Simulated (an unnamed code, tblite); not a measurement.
# Ladder of methods for the band gap of zinc-blende CdS (metastable phase)

Reference value: 2.48 eV (measured, 4 K, zero-point motion not removed, our sources range from 2.48 to 2.55; as tabulated in arXiv:1206.3780).

Q: What do IPEA1-xTB, PBE+SOC, PBEsol-D3(BJ), dielectric-dependent PBE hybrid give, and how far is each from the reference?

A: 
```json
[
 {"level (code)": "IPEA1-xTB (tblite)", "value (eV)": "1.20", "cell (Å³/atom)": "23.84", "difference (eV)": "-1.28"},
 {"level (code)": "PBE+SOC (unnamed code)", "value (eV)": "1.15 (direct)", "cell (Å³/atom)": "24.62", "difference (eV)": "-1.33"},
 {"level (code)": "PBEsol-D3(BJ) (unnamed code)", "value (eV)": "1.07", "cell (Å³/atom)": "24.00", "difference (eV)": "-1.41"},
 {"level (code)": "dielectric-dependent PBE hybrid (unnamed code)", "value (eV)": "2.22", "cell (Å³/atom)": "24.62", "difference (eV)": "-0.26"}
]
```

Leaving aside IPEA1-xTB (doubt noted below): Of the ranked levels dielectric-dependent PBE hybrid (-0.26 eV) comes nearest. Among them PBEsol-D3(BJ) (-1.41 eV) misses by most. Of the ranked levels only dielectric-dependent PBE hybrid lands within 0.5 eV.

Density-functional gaps are differences of (generalised) Kohn–Sham levels of a static lattice; semilocal ones lie below quasiparticle gaps as a rule. Measured gaps hold zero-point and thermal shifts unless a correction is named. Spin–orbit coupling is included only where a level's name says +SOC; with heavier elements it mostly lowers gaps and can invert bands.  The dielectric-dependent PBE hybrid took an exact-exchange fraction of 0.163 (1/ε∞ as computed). IPEA1-xTB: the gap is read on the k mesh or supercell of the run alone and can be too large. IPEA1-xTB: this parameter set was refitted to ionisation energies, not structures. Values are at the level's own relaxed cell; PBE+SOC at the measured cell; dielectric-dependent PBE hybrid at the measured cell. Cutoffs and k meshes differ between the levels. The unnamed code's density-functional and Hartree–Fock values are scalar-relativistic unless marked +SOC, with PAW data made under PBE.

Differences are worked out from the printed values.

The unnamed code is a quantum-chemistry and plane-wave program.
